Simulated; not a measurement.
GaP (zinc blende, F-43m), DFT-r²SCAN with PAW potentials, all energies at zero smearing, with the estimated change up to a 700 eV cutoff added, with one set of potentials and settings (totals compare only within such a set). Cell of 2 atoms (1 P, 1 Ga): -4550.486 eV.

```tsv
element	reference phase	E (eV/atom)
P	Cmce, 4 atoms in the cell	-759.1646
Ga	Cmce, 4 atoms in the cell	-3790.2689
```

Formation energy per atom, worked out: (-4550.486 − 1×(-759.1646) − 1×(-3790.2689))/2 = -0.526 eV/atom (-51 kJ per mol of atoms), at 0 K, without zero-point energy or fitted corrections.

Measured, for comparison: ΔH_f (eV/atom) -0.53 [room temperature; 298 K; sources disagree; as given in Amanda Wang, Ryan Kingsbury, Matthew McDermott et al., Scientific Reports (2021), doi:10.1038/s41598-021-94550-5] against -0.53. The calculation is for a static lattice.

The r²SCAN relaxation kept the symmetry of its start; phonons on a q-mesh show no instability. The references are the lowest solids computed at this level, not always the standard phases. Scalar-relativistic: spin–orbit coupling is off unless named, which matters more the heavier the elements.

Potentials: the later of the program's two PAW sets.
